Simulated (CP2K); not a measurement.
# triplet SO2: a chain of runs

We compute a series of 9 runs (UB3LYP/SZV-MOLOPT-GTH, B3LYP/DZVP-MOLOPT-GTH, UB3LYP/DZVP-MOLOPT-GTH, B3LYP/TZVP-MOLOPT-GTH, UB3LYP/TZVP-MOLOPT-GTH, B3LYP/TZV2P-MOLOPT-GTH, UB3LYP/TZV2P-MOLOPT-GTH, B3LYP/TZV2PX-MOLOPT-GTH, and more) of O2S. 

The calculation is run with CP2K 2026.2.

**Experimental background.**

In its ground state SO$_2$ is a bent molecule with two equivalent, short S–O bonds of multiple-bond character, whose motions are a symmetric stretch $\nu_1$, a bend $\nu_2$ and an antisymmetric stretch $\nu_3$.

For the ground state, FTIR absorption of 1000 µL/L SO$_2$ in SF$_6$ at about atmospheric pressure has its characteristic peak at $1360$ cm$^{-1}$ [2]. The source calls this the symmetrical stretch [2], but the position is that of $\nu_3$; $\nu_1$ lies well below it. The monomer in its stable site in solid argon at 10 K has $\nu_3$ at $1355.0$ cm$^{-1}$ [3], and the small difference may come from the matrix.

Most of the values here are for the excited $\tilde{C}\,^1B_2$ state. Its 0–0 origin, from rotationally resolved UV spectra of earlier work, is $42573.450 \pm 0.004$ cm$^{-1}$ (uncertainties for this state are $2\sigma$) [1]. This origin includes the change in zero-point energy, which puts it roughly 700 cm$^{-1}$ below the difference between the potential minima. The same earlier work gives $\nu_2 = 377.483 \pm 0.004$ cm$^{-1}$, and a Coriolis-deperturbed fit based on earlier data gives $\nu_1 = 960.047 \pm 0.019$ cm$^{-1}$ [1].

IR-UV double resonance fluorescence in a supersonic jet places the $\nu_3$ fundamental at $212.576 \pm 0.006$ cm$^{-1}$ and the deperturbed levels $(0,0,3)$ and $(0,0,5)$ at $890.943 \pm 0.011$ and $1595.795 \pm 0.013$ cm$^{-1}$ [1]. The step from one to three quanta is thus 678 cm$^{-1}$, more than three times the fundamental, so no harmonic ladder describes this mode. Combination levels include $(0,1,1)$ at $582.196 \pm 0.010$ cm$^{-1}$, also deperturbed, and $(1,0,1)$ at $1261.311 \pm 0.007$ cm$^{-1}$ [1].

The effective rotational constants of the $\tilde{C}$ zero-point level, again from earlier work, are $A = 1.15050 \pm 0.00009$, $B = 0.34751 \pm 0.00005$ and $C = 0.26537 \pm 0.00004$ cm$^{-1}$ [1]. With one quantum of $\nu_3$ they become $1.1474 \pm 0.0016$, $0.3444 \pm 0.0005$ and $0.2614 \pm 0.0004$ cm$^{-1}$ [1].

In the absorption band between 190 and 220 nm, trace SO$_2$ in SF$_6$ has a peak at $205.79$ nm, located from the common zero of first-derivative spectra taken with an excimer lamp [4]. It is a single vibronic feature and not a vertical excitation energy.

Double ionisation of an effusive jet by $40.81$ eV photons, followed by electron and ion coincidences, yields O$_2^+$ + S$^+$ with an onset at about $35.3$ eV and peak intensity at about $36.2$ eV [5]. The channel arises from dication states in the region of $^3B_1$, $^1B_1$ and $^1B_2$, and its onset is well above the thermodynamic threshold for ground-state products [5].

Sources

[1] "Observation of b$_2$ symmetry vibrational levels of the SO$_2$ $\tilde{\mbox{C}}$ $^1$B$_2$ state: Vibrational level staggering, Coriolis interactions, and rotation-vibration constants" (2016, arXiv:1604.06817)
[2] "Electrochemical and Infrared Absorption Spectroscopy Detection of SF6 Decomposition Products" (2017, doi:10.3390/s17112627)
[3] "Structure and IR Spectroscopic Properties of HNCO Complexes with SO2 Isolated in Solid Argon" (2021, doi:10.3390/molecules26216441)
[4] "Application of Excimer Lamp in Quantitative Detection of SF6 Decomposition Component SO2" (2021, doi:10.3390/s21248165)
[5] "Abiotic molecular oxygen production -- ionic pathway from sulphur dioxide" (2021, arXiv:2108.12672)

This is context; the session makes no direct comparison.

### 1 The system as given

The species is SO2 (3 atoms), meant as a triplet with charge 0. As SMILES of the parent species, `O=S=O`. The shape is that of a GFN2-xTB optimisation. That shape belongs to the parent species and isn't relaxed for this state.

Bond lengths: O1–S2 1.434 Å, S2–O3 1.434 Å. Angles: O1–S2–O3 116.4°.

### 2 Energy and forces at UB3LYP/SZV-MOLOPT-GTH (core potential, admm exchange PBEX, admm type ADMM2) (run 1)

molecule.inp

```
&FORCE_EVAL
  METHOD Quickstep
  &DFT
    BASIS_SET_FILE_NAME BASIS_MOLOPT
    BASIS_SET_FILE_NAME BASIS_ADMM_UZH
    POTENTIAL_FILE_NAME POTENTIAL_UZH
    MULTIPLICITY 3
    UNRESTRICTED_KOHN_SHAM T
    &QS
      METHOD GPW
      EPS_DEFAULT 1.0E-10
    &END QS
    # real-space grids
    &MGRID
      CUTOFF 400
      REL_CUTOFF 50
      NGRIDS 4
    &END MGRID
    # cluster boundary conditions
    &POISSON
      PERIODIC NONE
      POISSON_SOLVER MULTIPOLE
    &END POISSON
    &SCF
      SCF_GUESS ATOMIC
      EPS_SCF 1.0E-06
      MAX_SCF 40
      &OT
        MINIMIZER DIIS
        PRECONDITIONER FULL_SINGLE_INVERSE
      &END OT
      &OUTER_SCF
        EPS_SCF 1.0E-06
        MAX_SCF 8
      &END OUTER_SCF
    &END SCF
    # functional
    &XC
      &XC_FUNCTIONAL
        &HYB_GGA_XC_B3LYP
        &END HYB_GGA_XC_B3LYP
      &END XC_FUNCTIONAL
      # exact exchange
      &HF
        FRACTION 0.2
        &SCREENING
          EPS_SCHWARZ 1.0E-09
        &END SCREENING
        &MEMORY
          MAX_MEMORY 1750
        &END MEMORY
      &END HF
    &END XC
    &AUXILIARY_DENSITY_MATRIX_METHOD
      ADMM_TYPE ADMM2
      EXCH_CORRECTION_FUNC PBEX
    &END AUXILIARY_DENSITY_MATRIX_METHOD
    # extra output
    &PRINT
      &MOMENTS
        PERIODIC F
        REFERENCE COM
        MAX_MOMENT 1
      &END MOMENTS
      &MO_CUBES
        NLUMO 1
        NHOMO -1
        WRITE_CUBE F
      &END MO_CUBES
      &HIRSHFELD OFF
      &END HIRSHFELD
    &END PRINT
  &END DFT
  # atoms, cell and kinds
  &SUBSYS
    # box in angstrom
    &CELL
      ABC 9.9 9.8 8.9
      PERIODIC NONE
    &END CELL
    &COORD
      O     -0.970250     0.629650    -0.459050
      S      0.280030     0.371410     0.194090
      O      0.690220    -1.001060     0.264960
    &END COORD
    &TOPOLOGY
      &CENTER_COORDINATES
      &END CENTER_COORDINATES
    &END TOPOLOGY
    &KIND O
      BASIS_SET ORB SZV-MOLOPT-GTH-q6
      BASIS_SET AUX_FIT admm-tzp-q6
      POTENTIAL GTH-PBE0-q6
    &END KIND
    &KIND S
      BASIS_SET ORB SZV-MOLOPT-GTH-q6
      BASIS_SET AUX_FIT admm-tzp-q6
      POTENTIAL GTH-PBE0-q6
    &END KIND
  &END SUBSYS
  # extra output
  &PRINT
    &FORCES ON
    &END FORCES
  &END PRINT
&END FORCE_EVAL
&GLOBAL
  PROJECT molecule
  RUN_TYPE ENERGY_FORCE
  PRINT_LEVEL MEDIUM
&END GLOBAL
```

On the command line:

```sh
$ OMP_NUM_THREADS=2 cp2k.psmp -i molecule.inp -o molecule.out
```

Log:

```text
CP2K| version string:                                       CP2K version 2026.2
[...]
 GLOBAL| Method name                                                        CP2K
[...]
 GLOBAL| Run type                                                   ENERGY_FORCE
[...]
 DFT| Spin unrestricted (spin-polarized) Kohn-Sham calculation               UKS
 DFT| Multiplicity                                                             3
[...]
 DFT| Charge                                                                   0
[...]
 FUNCTIONAL| HYB_GGA_XC_B3LYP:
[...]
 QS| Method:                                                                 GPW
[...]
 QS| Density cutoff [a.u.]:                                                200.0
[...]
 QS| Relative density cutoff [a.u.]:                                        25.0
[...]
                             - Atoms:                                          3
[...]
                             - Spherical basis functions:                     12
[...]
 Number of electrons:                                                         10
[...]
     1 OT DIIS     0.80E-01    2.3     0.11242029       -41.3664809851 -4.14E+01
[...]
    33 OT DIIS     0.80E-01    2.1     0.00000063       -41.7838280201 -9.89E-11
  *** SCF run converged in    33 steps ***
[...]
  Overlap energy of the core charge distribution:               0.00000088807706
  Self energy of the core charge distribution:               -106.26577252987785
  Core Hamiltonian energy:                                     30.47367277721861
  Hartree energy:                                              43.44294360156853
  Exchange-correlation energy:                                 -7.77701952793340
  Hartree-Fock Exchange energy:                                -1.65765322918827
  Total energy:                                               -41.78382802013532
[...]
                     Mulliken Population Analysis
 #  Atom  Element  Kind  Atomic population (alpha,beta) Net charge  Spin moment
       1     O        1         3.602668     2.964276    -0.566944     0.638392
       2     S        2         2.794593     2.071715     1.133692     0.722878
       3     O        1         3.602739     2.964009    -0.566748     0.638731
 # Total charge and spin       10.000000     8.000000    -0.000000     2.000000
[...]
  Dipole moment [Debye]
    X=  0.1444477E+01 Y=  0.1915547E+01 Z=  0.1001655E+01  Total=      2.5998360
[...]
 HOMO - LUMO gap [eV] :    3.573018
[...]
 ENERGY| Total FORCE_EVAL ( QS ) energy [hartree]            -41.783828020162971
 FORCES| Atomic forces [hartree/bohr]
 FORCES|   Atom     x               y               z               |f|
 FORCES|      1 -3.18456382E-01  8.14819304E-02 -1.64660613E-01   3.67650499E-01
 FORCES|      2  1.97952161E-01  2.62117404E-01  1.37111307E-01   3.55935531E-01
 FORCES|      3  1.20242667E-01 -3.45034902E-01  3.02173448E-02   3.66633974E-01
 FORCES| Sum    -2.61554725E-04 -1.43556782E-03  2.66803950E-03
 FORCES| Total atomic force                                       3.04100323E-03
[...]
```

It took 72 s on 2 threads of AMD EPYC 9R45 (Zen 5), shared host; peak memory 1.2 GiB.

### 3 The singlet: energy and forces at B3LYP/DZVP-MOLOPT-GTH (core potential, admm exchange PBEX, admm type ADMM2) (run 2)

qs.inp

```
&FORCE_EVAL
   METHOD Quickstep
   &DFT
      BASIS_SET_FILE_NAME BASIS_MOLOPT
      BASIS_SET_FILE_NAME BASIS_ADMM_UZH
      POTENTIAL_FILE_NAME POTENTIAL_UZH
      &QS
         METHOD GPW
         EPS_DEFAULT 1.0E-10
      &END
      &MGRID
         CUTOFF 400
         REL_CUTOFF 50
         NGRIDS 4
      &END
      &POISSON
         PERIODIC NONE
         POISSON_SOLVER MULTIPOLE
      &END
      &SCF
         SCF_GUESS ATOMIC
         EPS_SCF 1.0E-06
         MAX_SCF 100
         ADDED_MOS 10
         &DIAGONALIZATION
            ALGORITHM STANDARD
         &END
         &MIXING
            METHOD DIRECT_P_MIXING
            ALPHA 0.4
         &END
      &END
      &XC
         &XC_FUNCTIONAL
            &HYB_GGA_XC_B3LYP
            &END
         &END
         &HF
            FRACTION 0.2
            &SCREENING
               EPS_SCHWARZ 1.0E-09
            &END
            &MEMORY
               MAX_MEMORY 1750
            &END
         &END
      &END
      &AUXILIARY_DENSITY_MATRIX_METHOD
         ADMM_TYPE ADMM2
         EXCH_CORRECTION_FUNC PBEX
      &END
      &PRINT
         &MOMENTS
            PERIODIC F
            REFERENCE COM
            MAX_MOMENT 1
         &END
         &MO ON
            ENERGIES T
            OCCUPATION_NUMBERS T
            NDIGITS 6
            &EACH
               QS_SCF 0
            &END
            ADD_LAST NUMERIC
         &END
         &HIRSHFELD OFF
         &END
      &END
   &END
   &SUBSYS
      &CELL
         ABC 9.9 9.8 8.9
         PERIODIC NONE
      &END
      &COORD
         O     -0.970250     0.629650    -0.459050
         S      0.280030     0.371410     0.194090
         O      0.690220    -1.001060     0.264960
      &END
      &TOPOLOGY
         &CENTER_COORDINATES
         &END
      &END
      &KIND O
         BASIS_SET ORB DZVP-MOLOPT-GTH-q6
         BASIS_SET AUX_FIT admm-tzp-q6
         POTENTIAL GTH-PBE0-q6
      &END
      &KIND S
         BASIS_SET ORB DZVP-MOLOPT-GTH-q6
         BASIS_SET AUX_FIT admm-tzp-q6
         POTENTIAL GTH-PBE0-q6
      &END
   &END
   &PRINT
      &FORCES ON
      &END
   &END
&END
&GLOBAL
   PROJECT_NAME qs
   RUN_TYPE ENERGY_FORCE
   PRINT_LEVEL MEDIUM
&END
```

On the command line:

```sh
$ OMP_NUM_THREADS=2 cp2k.psmp -i qs.inp -o qs.out
```

Log (excerpt; [...] marks lines left out):

```text
CP2K| version string:                                       CP2K version 2026.2
[...]
 GLOBAL| Method name                                                        CP2K
[...]
 GLOBAL| Run type                                                   ENERGY_FORCE
[...]
 DFT| Spin restricted Kohn-Sham (RKS) calculation                            RKS
 DFT| Multiplicity                                                             1
[...]
 DFT| Charge                                                                   0
[...]
 FUNCTIONAL| HYB_GGA_XC_B3LYP:
[...]
 QS| Method:                                                                 GPW
[...]
 QS| Density cutoff [a.u.]:                                                200.0
[...]
 QS| Relative density cutoff [a.u.]:                                        25.0
[...]
                             - Atoms:                                          3
[...]
                             - Spherical basis functions:                     39
[...]
 Number of electrons:                                                         18
[...]
     1 P_Mix/Diag. 0.40E+00    1.4     2.58624869       -38.5824177747 -3.86E+01
[...]
    17 DIIS/Diag.  0.13E-05    1.3     0.00000090       -42.2499171188 -2.05E-12
  *** SCF run converged in    17 steps ***
[...]
  Overlap energy of the core charge distribution:               0.00000088807706
  Self energy of the core charge distribution:               -106.26577252987785
  Core Hamiltonian energy:                                     29.11343462740778
  Hartree energy:                                              44.16061545817229
  Exchange-correlation energy:                                 -7.62335515282515
  Hartree-Fock Exchange energy:                                -1.63484040975187
  Total energy:                                               -42.24991711879774
[...]
                     Mulliken Population Analysis
 #  Atom  Element  Kind  Atomic population                           Net charge
       1     O        1          6.306343                             -0.306343
       2     S        2          5.387402                              0.612598
       3     O        1          6.306255                             -0.306255
[...]
 ENERGY| Total FORCE_EVAL ( QS ) energy [hartree]            -42.249917118798344
[...]
```

Run time: 23 s. Hardware: 2 threads of AMD EPYC 9R45 (Zen 5), shared host; peak memory 1 GiB.

Runs 3 to 4 aren't shown in full; the table further down has their settings and results.

### 4 Energy and gradient at UB3LYP/TZVP-MOLOPT-GTH (core potential, admm exchange PBEX, admm type ADMM2) (run 5)

molecule.inp

```
&GLOBAL
   PROJECT molecule
   RUN_TYPE ENERGY_FORCE
   PRINT_LEVEL MEDIUM
&END GLOBAL

&FORCE_EVAL
   METHOD QUICKSTEP
   &DFT
      BASIS_SET_FILE_NAME BASIS_MOLOPT
      BASIS_SET_FILE_NAME BASIS_ADMM_UZH
      POTENTIAL_FILE_NAME POTENTIAL_UZH
      MULTIPLICITY 3
      UKS T
      &QS
         METHOD GPW
         EPS_DEFAULT 1.0E-10
      &END QS
      &MGRID
         CUTOFF 400
         REL_CUTOFF 50
         NGRIDS 4
      &END MGRID
      &POISSON
         PERIODIC NONE
         POISSON_SOLVER MULTIPOLE
      &END POISSON
      &SCF
         SCF_GUESS ATOMIC
         EPS_SCF 1.0E-06
         MAX_SCF 40
         &OT
            MINIMIZER DIIS
            PRECONDITIONER FULL_SINGLE_INVERSE
         &END OT
         &OUTER_SCF
            EPS_SCF 1.0E-06
            MAX_SCF 8
         &END OUTER_SCF
      &END SCF
      &XC
         &XC_FUNCTIONAL
            &HYB_GGA_XC_B3LYP
            &END HYB_GGA_XC_B3LYP
         &END XC_FUNCTIONAL
         &HF
            FRACTION 0.2
            &SCREENING
               EPS_SCHWARZ 1.0E-09
            &END SCREENING
            &MEMORY
               MAX_MEMORY 1750
            &END MEMORY
         &END HF
      &END XC
      &AUXILIARY_DENSITY_MATRIX_METHOD
         ADMM_TYPE ADMM2
         EXCH_CORRECTION_FUNC PBEX
      &END AUXILIARY_DENSITY_MATRIX_METHOD
      &PRINT
         &MOMENTS
            PERIODIC F
            REFERENCE COM
            MAX_MOMENT 1
         &END MOMENTS
         &MO_CUBES
            NLUMO 1
            NHOMO -1
            WRITE_CUBE F
         &END MO_CUBES
         &HIRSHFELD OFF
         &END HIRSHFELD
      &END PRINT
   &END DFT
   &SUBSYS
      &CELL
         ABC 9.9 9.8 8.9
         PERIODIC NONE
      &END CELL
      &COORD
         O     -0.970250     0.629650    -0.459050
         S      0.280030     0.371410     0.194090
         O      0.690220    -1.001060     0.264960
      &END COORD
      &TOPOLOGY
         &CENTER_COORDINATES
         &END CENTER_COORDINATES
      &END TOPOLOGY
      &KIND O
         BASIS_SET ORB TZVP-MOLOPT-GTH-q6
         BASIS_SET AUX_FIT admm-tzp-q6
         POTENTIAL GTH-PBE0-q6
      &END KIND
      &KIND S
         BASIS_SET ORB TZVP-MOLOPT-GTH-q6
         BASIS_SET AUX_FIT admm-tzp-q6
         POTENTIAL GTH-PBE0-q6
      &END KIND
   &END SUBSYS
   &PRINT
      &FORCES ON
      &END FORCES
   &END PRINT
&END FORCE_EVAL
```

On the command line:

```sh
$ OMP_NUM_THREADS=2 cp2k.psmp molecule.inp > molecule.out
```

Log (excerpt; [...] marks lines left out):

```text
CP2K| version string:                                       CP2K version 2026.2
[...]
 GLOBAL| Method name                                                        CP2K
[...]
 GLOBAL| Run type                                                   ENERGY_FORCE
[...]
 DFT| Spin unrestricted (spin-polarized) Kohn-Sham calculation               UKS
 DFT| Multiplicity                                                             3
[...]
 DFT| Charge                                                                   0
[...]
 FUNCTIONAL| HYB_GGA_XC_B3LYP:
[...]
 QS| Method:                                                                 GPW
[...]
 QS| Density cutoff [a.u.]:                                                200.0
[...]
 QS| Relative density cutoff [a.u.]:                                        25.0
[...]
                             - Atoms:                                          3
[...]
                             - Spherical basis functions:                     51
[...]
 Number of electrons:                                                         10
[...]
     1 OT DIIS     0.80E-01    2.3     0.11302850       -40.3956466076 -4.04E+01
[...]
    12 OT DIIS     0.80E-01    2.1     0.00000076       -42.1381914079 -7.03E-10
  *** SCF run converged in    12 steps ***
[...]
  Overlap energy of the core charge distribution:               0.00000088807706
  Self energy of the core charge distribution:               -106.26577252987785
  Core Hamiltonian energy:                                     29.26984647099903
  Hartree energy:                                              44.13666123716898
  Exchange-correlation energy:                                 -7.63937723106502
  Hartree-Fock Exchange energy:                                -1.63955024315554
  Total energy:                                               -42.13819140785335
[...]
                     Mulliken Population Analysis
 #  Atom  Element  Kind  Atomic population (alpha,beta) Net charge  Spin moment
       1     O        1         3.405311     2.875185    -0.280496     0.530127
       2     S        2         3.189219     2.250138     0.560643     0.939082
       3     O        1         3.405469     2.874678    -0.280147     0.530791
[...]
  Dipole moment [Debye]
    X=  0.7774598E+00 Y=  0.1032571E+01 Z=  0.5403292E+00  Total=      1.4009288
[...]
 HOMO - LUMO gap [eV] :    2.772896
[...]
 ENERGY| Total FORCE_EVAL ( QS ) energy [hartree]            -42.138191407997049
[...]
```

Wall time 3.3 min (2 threads of AMD EPYC 9R45 (Zen 5), shared host); peak memory 1.3 GiB.

Runs 6 to 8 aren't shown in full; the table further down has their settings and results.

(Continued in part 2 of 2.)
